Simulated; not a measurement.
TiCo (CsCl type, space group No. 221), r²SCAN in a plane-wave PAW code, all energies at zero smearing, with the estimated change up to a 700 eV cutoff added, with one set of potentials and settings (totals compare only within such a set). Cell of 2 atoms (1 Ti, 1 Co): -7636.766 eV.

```tsv
element	reference phase	E (eV/atom)
Ti	P6/mmm, 3 atoms in the cell	-2504.3896
Co	Fm-3m, 1 atoms in the cell, spin-polarised	-5131.5584
```

Formation energy per atom, worked out: (-7636.766 − 1×(-2504.3896) − 1×(-5131.5584))/2 = -0.409 eV/atom (-39 kJ per mol of atoms), at 0 K, without zero-point energy or fitted corrections.

Measured, for comparison: ΔH_f (eV/atom) -0.43 [room temperature; 298 K; as given in Amanda Wang, Ryan Kingsbury, Matthew McDermott et al., Scientific Reports (2021), doi:10.1038/s41598-021-94550-5] against -0.41. The calculation is for a static lattice.

Space group Pm-3m (CsCl type). The cell was relaxed with r²SCAN under the symmetry of its start, as lowered by the spin order. The final state is ferrimagnetic, chosen from 4 collinear starts compared on coarse meshes (ties went to the first, and starts can fall back to one state), not a proven ground state. Other orbital occupations within this spin state were not tried. The references are the lowest solids computed at this level, not always the standard phases.

Potentials: the later of the program's two PAW sets.
